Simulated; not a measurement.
We consider chalcopyrite AgAlS₂, described by PBE (PAW).

Run with plane-wave cutoff 520 eV, 8×8×8 k mesh, Fermi–Dirac smearing 0.01 eV, no spin polarisation, scalar-relativistic PAW data made under PBE.

The cell is scaled about its equilibrium volume:

Shape and atoms are relaxed at each volume.

```
V (Å³/atom)  P (GPa)  direct gap at Γ (eV)   c (Å)  a (Å)
-----------  -------  --------------------  ------  -----
20.792          2.87                 1.996  10.337  5.673
21.225          1.35                 1.930  10.426  5.707
21.658          0.00                 1.867  10.510  5.742
22.091         -1.20                 1.807  10.590  5.777
22.525         -2.27                 1.752  10.666  5.813
```

A straight line through the gaps at Γ against ln V gives a volume deformation potential dE_g(Γ)/d ln V of -3.1 eV: the gap at Γ widens under compression.

Measured, for comparison: band gap 3.6 eV (temperature not stated, no zero-point or thermal correction, direct or pseudo-direct at Γ; as tabulated in Ghosh et al. (2024), arXiv:2401.16805).

Spin–orbit coupling is not included.
